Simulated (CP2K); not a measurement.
# SiH3Cl (chlorosilane) at B3LYP/6-31G(d) (spherical functions)

Aim: the energy change on altering one bond length of SiH3Cl (chlorosilane) at B3LYP/6-31G* (spherical functions), from 2 runs. 

The results are computed with CP2K 2026.2.

11 further runs of the same task are left out: 7 that didn't finish, 4 set aside as unsound or not needed.

**Measured values to compare with.**

NIST CCCBDB quotes, for the gas: dipole moment 1.31 D.

How close the calculation comes is told below.

### Step 1. The structure to begin with

The species is SiH3Cl (5 atoms), meant as a singlet with charge 0. As SMILES, `[SiH3]Cl`. The shape is that of a PBE0-D4/def2-TZVP optimisation.

Bond lengths: Si1–Cl2 2.054 Å, Si1–H3 1.481 Å, Si1–H4 1.481 Å, Si1–H5 1.481 Å. Angles: Cl2–Si1–H3 108.5°, Cl2–Si1–H4 108.5°, Cl2–Si1–H5 108.5°, H3–Si1–H4 110.4°, H3–Si1–H5 110.4°, H4–Si1–H5 110.4°.

### Step 2. A single-point energy at B3LYP/6-31G(d) (spherical functions)

Input file molecule.xyz:

```xyz
5

Si    -0.112000     0.018600    -0.030900
Cl     1.838300    -0.513500     0.329900
H     -0.950900    -0.488300     1.079100
H     -0.534700    -0.585700    -1.314900
H     -0.190800     1.495400    -0.104700
```

Input file gas.inp:

```
&global
  project_name gas
  run_type ENERGY
  print_level MEDIUM
&end global

&force_eval
  method Quickstep
  &dft
    basis_set_file_name ./6_31gs.basis
    potential_file_name POTENTIAL
    charge 0
    multiplicity 1
    ! Quickstep
    &qs
      method GAPW
      eps_default 1.0E-10
    &end qs
    ! real-space grids
    &mgrid
      cutoff 280
      rel_cutoff 50
      ngrids 4
    &end mgrid
    &poisson
      periodic NONE
      poisson_solver MULTIPOLE
    &end poisson
    ! self-consistent field
    &scf
      scf_guess ATOMIC
      eps_scf 1.0E-06
      max_scf 40
      &ot ON
        minimizer CG
        preconditioner FULL_ALL
      &end ot
      &outer_scf
        eps_scf 1.0E-06
        max_scf 8
      &end outer_scf
    &end scf
    ! functional
    &xc
      &xc_functional
        &hyb_gga_xc_b3lyp
        &end hyb_gga_xc_b3lyp
      &end xc_functional
      &hf
        fraction 0.2
        &screening
          eps_schwarz 1.0E-10
          screen_on_initial_p F
        &end screening
        &interaction_potential
          potential_type COULOMB
        &end interaction_potential
        &memory
          max_memory 1050
        &end memory
      &end hf
    &end xc
    ! extra output
    &print
      &moments
        periodic F
        reference COM
        max_moment 1
      &end moments
      &mo_cubes
        nlumo 3
        nhomo -1
        write_cube F
      &end mo_cubes
      &lowdin ON
      &end lowdin
      &hirshfeld OFF
      &end hirshfeld
    &end print
  &end dft
  &subsys
    &cell
      abc [angstrom] 9.8 9.1 9.4
      periodic NONE
    &end cell
    &topology
      coord_file_name molecule.xyz
      coord_file_format XYZ
      &center_coordinates
      &end center_coordinates
    &end topology
    &kind Si
      basis_set 6-31Gs
      potential ALL
      lebedev_grid 194
      radial_grid 100
    &end kind
    &kind Cl
      basis_set 6-31Gs
      potential ALL
      lebedev_grid 194
      radial_grid 100
    &end kind
    &kind H
      basis_set 6-31Gs
      potential ALL
      lebedev_grid 194
      radial_grid 100
    &end kind
  &end subsys
&end force_eval
```

Started as:

```sh
OMP_NUM_THREADS=1 cp2k.psmp gas.inp > gas.out
```

Output:

```text
CP2K| version string:                                       CP2K version 2026.2
[...]
 GLOBAL| Method name                                                        CP2K
[...]
 GLOBAL| Run type                                                         ENERGY
[...]
 DFT| Spin restricted Kohn-Sham (RKS) calculation                            RKS
 DFT| Multiplicity                                                             1
[...]
 DFT| Charge                                                                   0
[...]
 FUNCTIONAL| HYB_GGA_XC_B3LYP:
[...]
 QS| Method:                                                                GAPW
[...]
 QS| Density cutoff [a.u.]:                                                140.0
[...]
 QS| Relative density cutoff [a.u.]:                                        25.0
[...]
                             - Atoms:                                          5
[...]
                             - Spherical basis functions:                     42
[...]
 Number of electrons:                                                         34
[...]
     1 OT CG       0.15E+00    2.6     0.73515977      -712.5851027193 -7.13E+02
[...]
     5 OT CG       0.20E+00    0.9     0.00000083      -751.5261407160 -2.13E-09
  *** SCF run converged in     5 steps ***
[...]
  Overlap energy of the core charge distribution:               0.00000011267290
  Self energy of the core charge distribution:               -328.73425551804496
  Core Hamiltonian energy:                                   -425.92950708347291
  Hartree energy:                                              82.03166894415500
  Exchange-correlation energy:                                 -8.43328705119140
  Hartree-Fock Exchange energy:                                -9.80029793214500
[...]
                     Mulliken Population Analysis
 #  Atom  Element  Kind  Atomic population                           Net charge
       1     Si       1         13.586307                              0.413693
       2     Cl       2         17.262908                             -0.262908
       3     H        3          1.050753                             -0.050753
       4     H        3          1.050464                             -0.050464
       5     H        3          1.049569                             -0.049569
 # Total charge                             34.000000                  0.000000
[...]
  Dipole moment [Debye]
    X= -0.1618356E+01 Y=  0.4498407E+00 Z= -0.3025996E+00  Total=      1.7067512
[...]
 HOMO - LUMO gap [eV] :    8.435697
 ENERGY| Total FORCE_EVAL ( QS ) energy [hartree]           -751.526140716023178
[...]
```

Wall time 69 s (1 thread of Arm Neoverse V2, shared host); peak memory 0.49 GiB.

### Step 3. The distorted shape

Input file molecule.xyz:

```xyz
5

Si    -0.017442    -1.753530     0.057658
Cl     1.932858    -2.285630     0.418458
H     -0.856342    -2.260430     1.167658
H     -0.440142    -2.357830    -1.226342
H     -0.190800     1.495400    -0.104700
```

Input file job.inp:

```
&global
   project_name job
   run_type ENERGY
   print_level MEDIUM
&end

&force_eval
   method QS
   &dft
      basis_set_file_name ./6_31gs.basis
      potential_file_name POTENTIAL
      ! Quickstep
      &qs
         method GAPW
         eps_default 1.0E-10
      &end
      &mgrid
         cutoff 280
         rel_cutoff 50
         ngrids 4
      &end
      &poisson
         periodic NONE
         poisson_solver MULTIPOLE
      &end
      ! self-consistent field
      &scf
         scf_guess ATOMIC
         eps_scf 1.0E-06
         max_scf 40
         &ot
            minimizer DIIS
            preconditioner FULL_ALL
         &end
         &outer_scf
            eps_scf 1.0E-06
            max_scf 5
         &end
      &end
      &xc
         &xc_functional
            &hyb_gga_xc_b3lyp
            &end
         &end
         ! exact exchange
         &hf
            fraction 0.2
            &screening
               eps_schwarz 1.0E-10
            &end
            &memory
               max_memory 1050
            &end
         &end
      &end
      &print
         &moments
            periodic F
            reference COM
            max_moment 1
         &end
         &mo_cubes
            nlumo 5
            nhomo -1
            write_cube F
         &end
         &lowdin ON
         &end
         &hirshfeld OFF
         &end
         &mo_molden ON
            ndigits 8
            nlumo 5
         &end
      &end
   &end
   &subsys
      &cell
         abc 9.8 10.9 9.4
         periodic NONE
      &end
      &topology
         coord_file_name molecule.xyz
         coord_file_format XYZ
         &center_coordinates
         &end
      &end
      &kind Si
         basis_set 6-31Gs
         potential ALL
         lebedev_grid 194
         radial_grid 100
      &end
      &kind Cl
         basis_set 6-31Gs
         potential ALL
         lebedev_grid 194
         radial_grid 100
      &end
      &kind H
         basis_set 6-31Gs
         potential ALL
         lebedev_grid 194
         radial_grid 100
      &end
   &end
&end
```

Started as:

```sh
OMP_NUM_THREADS=1 cp2k.psmp -i job.inp -o job.out
```

Output:

```text
CP2K| version string:                                       CP2K version 2026.2
[...]
 GLOBAL| Method name                                                        CP2K
[...]
 GLOBAL| Run type                                                         ENERGY
[...]
 GENERATE| WARNING:: No connections detected for Hydrogen - Atom Nr:         5 !
 GENERATE|  Preliminary Number of Bonds generated:                             0
 GENERATE|  Achieved consistency in connectivity generation.
[...]
 DFT| Spin restricted Kohn-Sham (RKS) calculation                            RKS
 DFT| Multiplicity                                                             1
[...]
 DFT| Charge                                                                   0
[...]
 FUNCTIONAL| HYB_GGA_XC_B3LYP:
[...]
 QS| Method:                                                                GAPW
[...]
 QS| Density cutoff [a.u.]:                                                140.0
[...]
 QS| Relative density cutoff [a.u.]:                                        25.0
[...]
                             - Atoms:                                          5
[...]
                             - Spherical basis functions:                     42
[...]
 Number of electrons:                                                         34
[...]
     1 OT DIIS     0.15E+00    2.7     0.70803638      -713.8309344076 -7.14E+02
[...]
    11 OT DIIS     0.15E+00    1.0     0.00000022      -751.3623393369 -3.94E-10
  *** SCF run converged in    11 steps ***
[...]
  Overlap energy of the core charge distribution:               0.00000007735344
  Self energy of the core charge distribution:               -328.73425551804496
  Core Hamiltonian energy:                                   -426.16801388510743
  Hartree energy:                                              82.30070841485173
  Exchange-correlation energy:                                 -8.30709046175643
  Hartree-Fock Exchange energy:                                -9.75379261912811
[...]
                     Mulliken Population Analysis
 #  Atom  Element  Kind  Atomic population                           Net charge
       1     Si       1         13.660661                              0.339339
       2     Cl       2         17.199764                             -0.199764
       3     H        3          1.023726                             -0.023726
       4     H        3          1.023630                             -0.023630
       5     H        3          1.092219                             -0.092219
 # Total charge                             34.000000                  0.000000
[...]
  Dipole moment [Debye]
    X= -0.1133350E+01 Y= -0.1739151E+01 Z= -0.1271279E+00  Total=      2.0797336
[...]
 HOMO - LUMO gap [eV] :    2.428323
 ENERGY| Total FORCE_EVAL ( QS ) energy [hartree]           -751.362339336938931
[...]
```

It took 57 s on 1 thread of Arm Neoverse V2, shared host; peak memory 0.58 GiB.

### Step 4. What came out

At B3LYP/6-31G* (spherical functions):

```
                                                          quantity          value
                                         first shape: total energy  -751.52614 Eh
                                        first shape: dipole moment         1.71 D
                                          first shape: HOMO energy       -8.66 eV
                                          first shape: LUMO energy       -0.22 eV
                                        first shape: HOMO–LUMO gap        8.44 eV
                                     distorted shape: total energy  -751.36234 Eh
                                    distorted shape: dipole moment         2.08 D
                                      distorted shape: HOMO energy       -6.47 eV
                                      distorted shape: LUMO energy       -4.04 eV
                                    distorted shape: HOMO–LUMO gap        2.43 eV
energy change with the Si1–H5 bond stretched from 1.481 to 3.258 Å       4.457 eV
```

**Reading.** One bond (distorted shape) is far stretched, which a spin-restricted single reference describes badly; a broken-symmetry solution may lie lower. With the Si1–H5 bond stretched from 1.481 to 3.258 Å the energy rises by 4.46 eV (103 kcal/mol). The first shape isn't relaxed at this level, so the change isn't measured from a minimum. A restricted reference can't describe the breaking bond well at this length. Experiment gives 1.31 D for the dipole moment (NIST CCCBDB), so the computed value is 0.40 D (30 %) too high.
